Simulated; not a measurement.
Reaction: C2H6S (methylsulfanylmethane, SMILES S(C)C) → C2H6S (SMILES CCS)
Each species at its own B3LYP-D3(BJ)/def2-TZVP minimum, one conformer. Ethanethiol (CCS) is in its anti form (C-C-S-H planar), while the gauche form lies slightly lower, so part of each level's difference from the measured value comes from the conformer, not the method.

Property: isomerisation energy (enthalpy at 298 K, B3LYP-D3(BJ) rigid-rotor harmonic-oscillator terms), in kJ/mol. Radicals and triplets start from unrestricted determinants; spin-orbit coupling is neglected. CBS(X,Y): correlation extrapolated as X^-3, Hartree-Fock from the larger set. A bracket is a step between two methods taken in the basis named. The functionals are non-relativistic, so their misses hold any scalar relativity. '+ core + X2C': CCSD(T) terms for core correlation (cc-pwCVTZ, 1s frozen past Ne) and scalar relativity (cc-pVTZ-DK).

From measured enthalpies of formation at 298 K: -2.2 kcal/mol (G2/97 table in ASE (Curtiss et al.)). The calculations leave out spin-orbit terms.

Question: How far off this value is PBE/def2-TZVPD, in which direction, and which of these levels come nearer: B3LYP/def2-TZVPD, wB97M-V/def2-TZVPD, CCSD(T)/CBS(cc-pV(T+d)Z,cc-pV(Q+d)Z) + core + X2C?

Answer: PBE gives -4.3 kJ/mol, 4.9 kJ/mol above it. Errors of the others: B3LYP/def2-TZVPD 3.6; wB97M-V/def2-TZVPD 2.5; CCSD(T)/CBS(cc-pV(T+d)Z,cc-pV(Q+d)Z) + core + X2C 1.7; CCSD(T)/CBS(cc-pV(T+d)Z,cc-pV(Q+d)Z) + [CCSDT(Q) - CCSD(T)]/cc-pV(D+d)Z + core + X2C 1.9 kJ/mol. Nearer than PBE: B3LYP/def2-TZVPD, wB97M-V/def2-TZVPD, CCSD(T)/CBS(cc-pV(T+d)Z,cc-pV(Q+d)Z) + core + X2C, CCSD(T)/CBS(cc-pV(T+d)Z,cc-pV(Q+d)Z) + [CCSDT(Q) - CCSD(T)]/cc-pV(D+d)Z + core + X2C.
